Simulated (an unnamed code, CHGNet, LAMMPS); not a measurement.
**Lattice parameter c of rutile GeO2: levels of theory against measurement**

Reference value: 2.862 Å (measured, room temperature, no zero-point or thermal correction; as tabulated in Hiroi (2015), arXiv:1503.02262).

```tsv
level (code)	value (Å)	difference (%)
ionic model pedone2006 (rigid ions, LAMMPS)	2.880	+0.63
CHGNet-r²SCAN (CHGNet)	2.877	+0.52
LDA (unnamed code)	2.865	+0.10
PBE (unnamed code)	2.905	+1.50
PBEsol (unnamed code)	2.884	+0.77
PBE-D3(BJ) (unnamed code)	2.899	+1.29
PBE-D4 (unnamed code)	2.898	+1.26
rVV10 (unnamed code)	2.933	+2.48
r²SCAN (unnamed code)	2.870	+0.28
r²SCAN-D4 (unnamed code)	2.867	+0.17
r²SCAN+rVV10 (unnamed code)	2.869	+0.24
HSE06 (unnamed code)	2.862	0.00
```

Leaving aside ionic model pedone2006, which can be fitted to such values or carry a doubt: The reference is not for a static lattice or low temperature, so close values are not ranked against it. Off by more than 1.75 % (a bound picked here): rVV10 (+2.48 %).

The measured value isn't corrected to a static lattice, so vibrations enter the comparison. A static lattice is as a rule a little smaller than the measured one.  Cutoffs and k meshes differ between the levels. The unnamed code's density-functional and Hartree–Fock values are scalar-relativistic unless marked +SOC, with PAW data made under PBE.

Empirical potentials (ionic model pedone2006) are fitted to chosen data, which need not cover the solid at hand: agreement can be built in, and what lay outside the fit can be far off. Machine-learned potentials (CHGNet-r²SCAN) are trained on DFT data, which may include these solids.

Differences are worked out from the printed values.

The unnamed code is a first-principles code.
